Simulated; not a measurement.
# H₂Cl (doublet): one geometry, many settings at distance H1–H2 along a hydrogen transfer = 0.745 Å

What do other methods and options give for H₂Cl (doublet) at this geometry, and how long do they take?

Computed with an electronic-structure code, Gaussian basis. Level: the settings change from run to run.

12 further runs of the same task are left out: 2 for a mislabelled method, 1 that didn't finish, 9 set aside as unsound or not needed.

### Step 1. The geometry

The geometry derives from fragments relaxed apart (PBE0/def2-TZVP) and kept rigid, so it is no stationary point. A hydrogen atom is moved between rigid fragments.

3 atoms, charge 0, spin multiplicity 2.

Atoms are counted from 1 here; the program's logs count them from 0.

Bond lengths: H1–H2 0.745 Å.

### Step 2. CASSCF(7,5)/STO-3G

Input file in.yaml:

```yaml
crystal:
  periodic: [false, false, false]
  atoms:
    - {symbol: H, position_ang: [0.000000, 0.000000, -1.052000]}
    - {symbol: H, position_ang: [0.000000, 0.000000, -0.307000]}
    - {symbol: Cl, position_ang: [0.000000, 0.000000, 1.359000]}
basis:
  gaussian: {orbitals: STO-3G}
magnetization: {spin_polarized: false, initial_magnetization: 1}
hamiltonian: {pseudopotentials: {relativity: none}}
correlation: {active_space: {window: {electrons: 7, orbitals: 5}}}
output: {forces: true}
```

The run is started by

```console
> dft run in.yaml --threads 1 --pin off --events-out ev --progress --plain --max-ram 2393MiB
```

The program printed:

```text
Functional definition: HF
  name "HF"
  cite "Fock, Z. Phys. 61, 126 (1930) doi:10.1007/BF01340294"
  parent pbe
  exchange = exact_x
  correlation = 0
115 factors; integrals over basis functions are off by at most 3.2e-5 eV
mean field evaluation 1: about -12397.0888 eV, gradient 7.4e0 eV
mean field evaluation 2: about -12397.1064 eV, gradient 7.5e0 eV
mean field evaluation 4: about -12398.2303 eV, gradient 1.3e0 eV
mean field evaluation 8: about -12398.2658 eV, gradient 7.8e-4 eV
mean field evaluation 16: about -12397.6468 eV, gradient 4.1e-1 eV
mean field evaluation 32: about -12397.5882 eV, gradient 3.9e-2 eV
mean field -12398.26577144 eV, -455.6278632541 hartree, gradient 2.2e-6 eV, S^2 0.750000; 7 other end points of the search recorded, 0 dependent functions left out
reference -12398.26577144 eV, -455.6278632541 hartree; 10, 9 occupied and 1, 2 virtual orbitals, 115 factors
state -12398.87559282 eV, -455.6502737766 hartree
the calculation of the forces begins
Total energy: -12398.87559282 eV, -455.6502737766 hartree
Atom 0 at     0.000000     0.000000    -1.052000 Å, force    -0.000000    -0.000000    -1.017990 eV/Å
Atom 1 at     0.000000     0.000000    -0.307000 Å, force    -0.000000    -0.000000    -1.410702 eV/Å
Atom 2 at     0.000000     0.000000     1.359000 Å, force     0.000000     0.000000     2.428692 eV/Å
Dipole moment:    -0.000000    -0.000000    -0.089776 e Å
```

It took 0.18 s on 1 thread of Arm Neoverse V1, shared host.

From the report: 50 determinants; active occupations 2.00, 2.00, 1.98, 1.00, 0.02.

### Step 3. CCSD on ROHF/pcseg-2

Input file in.yaml:

```yaml
crystal:
  periodic: [false, false, false]
  atoms:
    - {symbol: H, position_ang: [0.000000, 0.000000, -1.052000]}
    - {symbol: H, position_ang: [0.000000, 0.000000, -0.307000]}
    - {symbol: Cl, position_ang: [0.000000, 0.000000, 1.359000]}
basis:
  gaussian: {orbitals: pcseg-2}
magnetization: {spin_polarized: false, initial_magnetization: 1}
correlation: {method: ccsd, electrons: outside_noble_gas}
```

The command is unchanged.

The program printed:

```text
Functional definition: HF
  name "HF"
  cite "Fock, Z. Phys. 61, 126 (1930) doi:10.1007/BF01340294"
  parent pbe
  exchange = exact_x
  correlation = 0
366 factors; integrals over basis functions are off by at most 8.4e-4 eV
mean field evaluation 1: about -12532.2901 eV, gradient 8.2e0 eV
mean field evaluation 2: about -12532.2906 eV, gradient 8.2e0 eV
mean field evaluation 4: about -12532.9009 eV, gradient 1.4e0 eV
mean field evaluation 8: about -12532.9520 eV, gradient 1.8e-3 eV
mean field evaluation 16: about -12532.9028 eV, gradient 1.4e0 eV
mean field evaluation 32: about -12532.2010 eV, gradient 9.0e-1 eV
mean field evaluation 64: about -12532.1281 eV, gradient 1.3e0 eV
mean field evaluation 96: about -12532.9358 eV, gradient 8.9e-1 eV
mean field -12532.95202042 eV, -460.5774916106 hartree, gradient 1.7e-6 eV, S^2 0.750000; 7 other end points of the search recorded, 0 dependent functions left out
mean field evaluation 128: about -12533.1509 eV, gradient 1.6e0 eV
determinant -12532.95202042 eV, -460.5774916106 hartree, with singles and doubles -12539.26819577 eV, -460.8096067733 hartree
determinant -12532.13272972 eV, -460.5473832325 hartree, with singles and doubles -12538.31473081 eV, -460.7745675824 hartree
5 core orbitals not correlated: weight in the atoms' cores, before any rotation towards them, 1.000 or more for the frozen orbitals, at most 0.000 for the correlated occupied ones
reference -12532.95202042 eV, -460.5774916106 hartree; 5, 4 occupied and 52, 53 virtual orbitals, 366 factors
second order -5.37576935 eV of doubles, -0.11653272 eV of singles
cycle   1  -6.24797018 eV  change   -2.6e-1 eV  update   1.4e-2
cycle   2  -6.25667983 eV  change   -8.7e-3 eV  update   3.1e-3
cycle   3  -6.25876244 eV  change   -2.1e-3 eV  update   1.3e-3
cycle   4  -6.25909778 eV  change   -3.4e-4 eV  update   5.2e-4
cycle   5  -6.25931917 eV  change   -2.2e-4 eV  update   2.3e-4
cycle   6  -6.25938745 eV  change   -6.8e-5 eV  update   8.7e-5
cycle   7  -6.25942037 eV  change   -3.3e-5 eV  update   2.5e-5
cycle   8  -6.25942287 eV  change   -2.5e-6 eV  update   7.6e-6
Total energy: -12539.21144329 eV, -460.8075211583 hartree
```

Run time: 2 s. Hardware: 1 thread of Arm Neoverse V1, shared host.

From the report: correlation -6.2594 eV; T1 0.022; largest double amplitude 0.05.

### Step 4. NEVPT4(SD)(3,4)/6-31G

in.yaml, as its differences from that of step 3:

```diff
@@ -7,4 +7,4 @@
 basis:
-  gaussian: {orbitals: pcseg-2}
+  gaussian: {orbitals: 6-31G}
 magnetization: {spin_polarized: false, initial_magnetization: 1}
-correlation: {method: ccsd, electrons: outside_noble_gas}
+correlation: {method: fic_nevpt4_sd, electrons: all, active_space: {window: {electrons: 3, orbitals: 4}, states: [{multiplicity: 2, weights: [1, 1]}, {multiplicity: 4, weights: [1]}]}}
```

Same command.

The program printed:

```text
Functional definition: HF
  name "HF"
  cite "Fock, Z. Phys. 61, 126 (1930) doi:10.1007/BF01340294"
  parent pbe
  exchange = exact_x
  correlation = 0
314 factors; integrals over basis functions are off by at most 1.2e-7 eV
mean field evaluation 1: about -12531.0502 eV, gradient 8.5e0 eV
mean field evaluation 2: about -12531.0513 eV, gradient 8.5e0 eV
mean field evaluation 4: about -12531.7938 eV, gradient 1.4e0 eV
mean field evaluation 8: about -12531.8487 eV, gradient 7.9e-5 eV
mean field evaluation 16: about -12531.0432 eV, gradient 2.8e-4 eV
mean field evaluation 32: about -12531.0432 eV, gradient 2.6e-5 eV
mean field -12531.84873561 eV, -460.5369466414 hartree, gradient 3.1e-6 eV, S^2 0.750000; 7 other end points of the search recorded, 0 dependent functions left out
reference -12531.84873561 eV, -460.5369466414 hartree; 10, 9 occupied and 7, 8 virtual orbitals, 314 factors
state -12531.25682208 eV, -460.5151942203 hartree
state -12531.06251612 eV, -460.5080536081 hartree
state -12531.25682208 eV, -460.5151942203 hartree; corrected -12533.60582966 eV, -460.6015186568 hartree
state -12531.06251612 eV, -460.5080536081 hartree; corrected -12532.58438583 eV, -460.5639812885 hartree
state -12519.78843614 eV, -460.0937388109 hartree
state -12519.78843614 eV, -460.0937388109 hartree; corrected -12521.94498682 eV, -460.1729905864 hartree
Total energy: -12529.37840077 eV, -460.4461635106 hartree
```

Run time: 1.5 s. Hardware: 1 thread of Arm Neoverse V1, shared host.

From the report: 12 determinants; active occupations (of the averaged states) 1.33, 1.33, 0.34, 0.00.

### Step 5. CASCI(5,5)/6-31G

Input file in.yaml:

```yaml
crystal:
  periodic: [false, false, false]
  atoms:
    - {symbol: H, position_ang: [0.000000, 0.000000, -1.052000]}
    - {symbol: H, position_ang: [0.000000, 0.000000, -0.307000]}
    - {symbol: Cl, position_ang: [0.000000, 0.000000, 1.359000]}
basis:
  gaussian: {orbitals: 6-31G}
magnetization: {spin_polarized: false, initial_magnetization: 1}
correlation: {active_space: {window: {electrons: 5, orbitals: 5}, fixed_orbitals: true}}
```

The command is unchanged.

The program printed:

```text
Functional definition: HF
  name "HF"
  cite "Fock, Z. Phys. 61, 126 (1930) doi:10.1007/BF01340294"
  parent pbe
  exchange = exact_x
  correlation = 0
204 factors; integrals over basis functions are off by at most 1.1e-3 eV
mean field evaluation 1: about -12531.0502 eV, gradient 8.5e0 eV
mean field evaluation 2: about -12531.0512 eV, gradient 8.5e0 eV
mean field evaluation 4: about -12531.7936 eV, gradient 1.4e0 eV
mean field evaluation 8: about -12531.8487 eV, gradient 7.9e-5 eV
mean field evaluation 16: about -12531.0431 eV, gradient 2.8e-4 eV
mean field evaluation 32: about -12531.0431 eV, gradient 2.6e-5 eV
mean field -12531.84866533 eV, -460.5369440588 hartree, gradient 3.1e-6 eV, S^2 0.750000; 7 other end points of the search recorded, 0 dependent functions left out
reference -12531.84866533 eV, -460.5369440588 hartree; 10, 9 occupied and 7, 8 virtual orbitals, 204 factors
state -12531.86833355 eV, -460.5376668524 hartree
Total energy: -12531.86833355 eV, -460.5376668524 hartree
```

Wall time 0.12 s (1 thread of Arm Neoverse V1, shared host).

From the report: 24 determinants; active occupations 2.00, 2.00, 1.00, 0.00, 0.00.

### Step 6. CCSDT(Q) on UHF/6-31G

Input file in.yaml:

```yaml
crystal:
  periodic: [false, false, false]
  atoms:
    - {symbol: H, position_ang: [0.000000, 0.000000, -1.052000]}
    - {symbol: H, position_ang: [0.000000, 0.000000, -0.307000]}
    - {symbol: Cl, position_ang: [0.000000, 0.000000, 1.359000]}
basis:
  gaussian: {orbitals: 6-31G}
magnetization: {spin_polarized: true, initial_magnetization: 1}
correlation: {method: ccsdt_q, electrons: valence}
accuracy: high
scf: {omitted_lower_state_checks: [cluster_reference]}
```

Launched as before.

The program printed:

```text
Functional definition: HF
  name "HF"
  cite "Fock, Z. Phys. 61, 126 (1930) doi:10.1007/BF01340294"
  parent pbe
  exchange = exact_x
  correlation = 0
these checks for a lower state are left out or cut short: cluster_reference
326 factors; integrals over basis functions are off by at most 3.7e-9 eV
mean field evaluation 1: about -12531.1608 eV, gradient 7.5e0 eV
mean field evaluation 2: about -12531.1738 eV, gradient 7.5e0 eV
mean field evaluation 4: about -12531.9211 eV, gradient 1.2e0 eV
mean field evaluation 8: about -12531.9536 eV, gradient 1.0e-3 eV
mean field evaluation 16: about -12530.3649 eV, gradient 8.2e0 eV
mean field evaluation 32: about -12531.4729 eV, gradient 1.3e0 eV
mean field evaluation 64: about -12531.0512 eV, gradient 2.4e-1 eV
mean field -12531.95359756 eV, -460.5408002471 hartree, gradient 2.2e-8 eV, S^2 0.764925; 9 other end points of the search recorded, 0 dependent functions left out
5 core orbitals not correlated: weight in the atoms' cores, before any rotation towards them, 1.000 or more for the frozen orbitals, at most 0.000 for the correlated occupied ones
reference -12531.95359756 eV, -460.5408002471 hartree; 5, 4 occupied and 7, 8 virtual orbitals, 326 factors
second order -1.26191118 eV of doubles, -0.00000000 eV of singles
cycle   1  -1.50129165 eV  change   -2.4e-1 eV  update   3.9e-2
cycle   2  -1.62306107 eV  change   -1.2e-1 eV  update   1.7e-2
cycle   3  -1.63817386 eV  change   -1.5e-2 eV  update   6.1e-3
cycle   4  -1.63942656 eV  change   -1.3e-3 eV  update   2.5e-3
cycle   5  -1.63929469 eV  change    1.3e-4 eV  update   9.7e-4
cycle   6  -1.63935737 eV  change   -6.3e-5 eV  update   3.8e-4
cycle   7  -1.63938513 eV  change   -2.8e-5 eV  update   1.0e-4
cycle   8  -1.63937134 eV  change    1.4e-5 eV  update   2.6e-5
cycle   9  -1.63935999 eV  change    1.1e-5 eV  update   9.5e-6
cycle  10  -1.63936023 eV  change   -2.4e-7 eV  update   3.2e-6
cycle  11  -1.63936018 eV  change    5.6e-8 eV  update   1.0e-6
cycle  12  -1.63935991 eV  change    2.6e-7 eV  update   1.9e-7
cycle  13  -1.63935978 eV  change    1.4e-7 eV  update   6.4e-8
cycle  14  -1.63935975 eV  change    3.0e-8 eV  update   2.2e-8
cycle  15  -1.63935974 eV  change    6.3e-9 eV  update   1.1e-8
cycle  16  -1.63935979 eV  change   -5.4e-8 eV  update   2.6e-8
cycle  17  -1.63935981 eV  change   -1.9e-8 eV  update   8.3e-9
cycle  18  -1.63935982 eV  change   -5.4e-9 eV  update   2.0e-9
cycle  19  -1.63935982 eV  change   -1.2e-9 eV  update  7.6e-10
cycle  20  -1.63935982 eV  change  -2.7e-10 eV  update  2.6e-10
perturbative correction -0.00002954 eV, -0.0000010856 hartree
Total energy: -12533.59298692 eV, -460.6010466950 hartree
Checks for a lower state left out: cluster_reference
```

It took 2.9 s on 1 thread of Arm Neoverse V1, shared host.

From the report: ⟨S²⟩ of the determinant 0.765 (pure doublet: 0.75); correlation -1.6394 eV; T1 0.010; largest double amplitude 0.06.

### Step 7. BCCD on ROHF/aug-cc-pVDZ

Input file in.yaml:

```yaml
crystal:
  periodic: [false, false, false]
  atoms:
    - {symbol: H, position_ang: [0.000000, 0.000000, -1.052000]}
    - {symbol: H, position_ang: [0.000000, 0.000000, -0.307000]}
    - {symbol: Cl, position_ang: [0.000000, 0.000000, 1.359000]}
basis:
  gaussian: {orbitals: aug-cc-pVDZ}
magnetization: {spin_polarized: false, initial_magnetization: 1}
hamiltonian: {pseudopotentials: {relativity: scalar}}
correlation: {method: bccd, electrons: valence, diis_vectors: 4}
accuracy: high
scf: {lower_state_search: full}
```

Same command.

The program printed:

```text
Functional definition: HF
  name "HF"
  cite "Fock, Z. Phys. 61, 126 (1930) doi:10.1007/BF01340294"
  parent pbe
  exchange = exact_x
  correlation = 0
760 factors; integrals over basis functions are off by at most 3.8e-9 eV
mean field evaluation 1: about -12565.9052 eV, gradient 7.7e0 eV
mean field evaluation 2: about -12565.9054 eV, gradient 7.7e0 eV
mean field evaluation 4: about -12566.5020 eV, gradient 1.3e0 eV
mean field evaluation 8: about -12566.5533 eV, gradient 1.1e-3 eV
mean field evaluation 16: about -12566.5018 eV, gradient 1.3e0 eV
mean field evaluation 32: about -12566.4575 eV, gradient 3.7e0 eV
mean field evaluation 64: about -12565.7438 eV, gradient 1.9e-8 eV
mean field evaluation 96: about -12565.7438 eV, gradient 9.7e-3 eV
mean field evaluation 128: about -12566.5533 eV, gradient 5.3e-4 eV
mean field -12566.55331608 eV, -461.8123164503 hartree, gradient 2.8e-8 eV, S^2 0.750000; 10 other end points of the search recorded, 0 dependent functions left out
mean field evaluation 160: about -12565.8632 eV, gradient 8.3e-5 eV
determinant -12566.55331608 eV, -461.8123164503 hartree, with singles and doubles -12571.76471254 eV, -462.0038317377 hartree
determinant -12565.74382676 eV, -461.7825682662 hartree, with singles and doubles -12570.77208405 eV, -461.9673533134 hartree
5 core orbitals not correlated: weight in the atoms' cores, before any rotation towards them, 1.000 or more for the frozen orbitals, at most 0.000 for the correlated occupied ones
reference -12566.55331608 eV, -461.8123164503 hartree; 5, 4 occupied and 35, 36 virtual orbitals, 760 factors
second order -4.43234682 eV of doubles, -0.10541800 eV of singles
cycle   1  -5.20040943 eV  change   -1.4e-1 eV  update   1.8e-2
cycle   2  -5.20456170 eV  change   -4.2e-3 eV  update   5.8e-3
cycle   3  -5.20502385 eV  change   -4.6e-4 eV  update   3.0e-3
cycle   4  -5.20469591 eV  change    3.3e-4 eV  update   1.3e-3
cycle   5  -5.20444018 eV  change    2.6e-4 eV  update   5.7e-4
cycle   6  -5.20439293 eV  change    4.7e-5 eV  update   1.8e-4
cycle   7  -5.20443541 eV  change   -4.2e-5 eV  update   4.9e-5
cycle   8  -5.20444273 eV  change   -7.3e-6 eV  update   1.8e-5
cycle   9  -5.20444635 eV  change   -3.6e-6 eV  update   5.8e-6
cycle  10  -5.20444693 eV  change   -5.7e-7 eV  update   2.0e-6
cycle  11  -5.20444705 eV  change   -1.2e-7 eV  update   7.1e-7
cycle  12  -5.20444698 eV  change    7.4e-8 eV  update   2.5e-7
cycle  13  -5.20444700 eV  change   -2.4e-8 eV  update   9.9e-8
cycle  14  -5.20444702 eV  change   -1.8e-8 eV  update   4.2e-8
cycle  15  -5.20444699 eV  change    2.5e-8 eV  update   2.9e-8
cycle  16  -5.20444698 eV  change    1.6e-8 eV  update   1.7e-8
cycle  17  -5.20444679 eV  change    1.8e-7 eV  update   6.3e-8
cycle  18  -5.20444679 eV  change    5.0e-9 eV  update   2.1e-8
cycle  19  -5.20444680 eV  change   -9.5e-9 eV  update   9.7e-9
cycle  20  -5.20444680 eV  change   -2.3e-9 eV  update   4.4e-9
cycle  21  -5.20444680 eV  change  -3.5e-10 eV  update   1.5e-9
cycle  22  -5.20444680 eV  change   9.8e-11 eV  update  5.3e-10
Total energy: -12571.75776288 eV, -462.0035763425 hartree
Relativity: scalar
```

Run time: 3 s. Hardware: 1 thread of Arm Neoverse V1, shared host.

From the report: correlation -5.2044 eV; largest double amplitude 0.05.

### Step 8. CCSDT on ROHF/def2-SVP

Input file in.yaml:

```yaml
crystal:
  periodic: [false, false, false]
  atoms:
    - {symbol: H, position_ang: [0.000000, 0.000000, -1.052000]}
    - {symbol: H, position_ang: [0.000000, 0.000000, -0.307000]}
    - {symbol: Cl, position_ang: [0.000000, 0.000000, 1.359000]}
basis:
  gaussian: {orbitals: def2-SVP, fitting: {mean_field: def2-universal-jkfit}}
magnetization: {spin_polarized: false, initial_magnetization: 1}
correlation: {method: ccsdt, electrons: outside_noble_gas}
output: {forces: true}
```

Same command.

The program printed:

```text
Functional definition: HF
  name "HF"
  cite "Fock, Z. Phys. 61, 126 (1930) doi:10.1007/BF01340294"
  parent pbe
  exchange = exact_x
  correlation = 0
164 factors; integrals over basis functions are off by at most 2.7e-1 eV
mean field evaluation 1: about -12527.8377 eV, gradient 7.9e0 eV
mean field evaluation 2: about -12528.3710 eV, gradient 4.2e0 eV
mean field evaluation 4: about -12528.5066 eV, gradient 6.5e-1 eV
mean field evaluation 8: about -12527.8377 eV, gradient 7.9e0 eV
mean field evaluation 16: about -12527.7459 eV, gradient 1.6e-6 eV
mean field evaluation 32: about -12527.7459 eV, gradient 1.2e-6 eV
mean field evaluation 64: about -12527.7458 eV, gradient 1.1e-1 eV
mean field -12528.51524512 eV, -460.4144431254 hartree, gradient 1.2e-6 eV, S^2 0.750000; 7 other end points of the search recorded, 0 dependent functions left out
mean field evaluation 96: about -12527.8559 eV, gradient 1.3e-4 eV
determinant -12528.51524512 eV, -460.4144431254 hartree, with singles and doubles -12533.27722912 eV, -460.5894428096 hartree
determinant -12527.74589232 eV, -460.3861699318 hartree, with singles and doubles -12532.39476181 eV, -460.5570127342 hartree
5 core orbitals not correlated: weight in the atoms' cores, before any rotation towards them, 1.000 or more for the frozen orbitals, at most 0.000 for the correlated occupied ones
reference -12528.51524512 eV, -460.4144431254 hartree; 5, 4 occupied and 18, 19 virtual orbitals, 164 factors
second order -4.02166776 eV of doubles, -0.09955782 eV of singles
cycle   1  -4.60650446 eV  change   -4.8e-1 eV  update   4.8e-2
cycle   2  -4.79769878 eV  change   -1.9e-1 eV  update   1.8e-2
cycle   3  -4.82552237 eV  change   -2.8e-2 eV  update   8.8e-3
cycle   4  -4.82502880 eV  change    4.9e-4 eV  update   4.6e-3
cycle   5  -4.82428383 eV  change    7.4e-4 eV  update   1.6e-3
cycle   6  -4.82447487 eV  change   -1.9e-4 eV  update   3.5e-4
cycle   7  -4.82452653 eV  change   -5.2e-5 eV  update   1.0e-4
cycle   8  -4.82453186 eV  change   -5.3e-6 eV  update   3.4e-5
cycle   9  -4.82451472 eV  change    1.7e-5 eV  update   1.1e-5
cycle  10  -4.82451714 eV  change   -2.4e-6 eV  update   3.6e-6
cycle  11  -4.82451902 eV  change   -1.9e-6 eV  update   1.3e-6
cycle  12  -4.82451868 eV  change    3.5e-7 eV  update   4.0e-7
the calculation of the forces begins
Total energy: -12533.33976379 eV, -460.5917409166 hartree
Atom 0 at     0.000000     0.000000    -1.052000 Å, force    -0.000000     0.000000    -1.949677 eV/Å
Atom 1 at     0.000000     0.000000    -0.307000 Å, force     0.000000     0.000000     0.831663 eV/Å
Atom 2 at     0.000000     0.000000     1.359000 Å, force     0.000000    -0.000000     1.118014 eV/Å
Dipole moment:    -0.000000    -0.000000    -0.147575 e Å
```

Wall time 7.5 s (1 thread of Arm Neoverse V1, shared host).

From the report: correlation -4.8245 eV; T1 0.020; largest double amplitude 0.05.

### Step 9. All runs side by side

Where basis and cores are those of an earlier FCI/6-31G run (-12533.5930 eV), and the state is the same kind, the miss against it is given.

```csv
level,correlated,functions,energy (eV),from FCI (meV),time
"CASSCF(7,5)/STO-3G",,11,-12398.8756,,0.18 s
CCSD on ROHF/pcseg-2,outside noble gas,62,-12539.2114,,2 s
"NEVPT4(SD)(3,4)/6-31G (mean of several states)",all,17,-12529.3784,,1.5 s
"CASCI(5,5)/6-31G",,17,-12531.8683,1724.6,0.12 s
CCSDT(Q) on UHF/6-31G,valence,17,-12533.5930,0.0,2.9 s
BCCD on ROHF/aug-cc-pVDZ (relativity set),valence,45,-12571.7578,,3 s
CCSDT on ROHF/def2-SVP,outside noble gas,28,-12533.3398,,7.5 s
```

### Step 10. Summary of results

```
quantity                          value
    runs                              7
quickest       CASCI(5,5)/6-31G, 0.12 s
 slowest  CCSDT on ROHF/def2-SVP, 7.5 s
```

In words: Total energies in different bases, with other cores or another treatment of relativity can't be set against each other. CCSDT on ROHF/def2-SVP took 63 times as long as CASCI(5,5)/6-31G; the jobs differ in more than the method. Hartree-Fock, CASSCF and CASCI lack dynamic correlation by design.
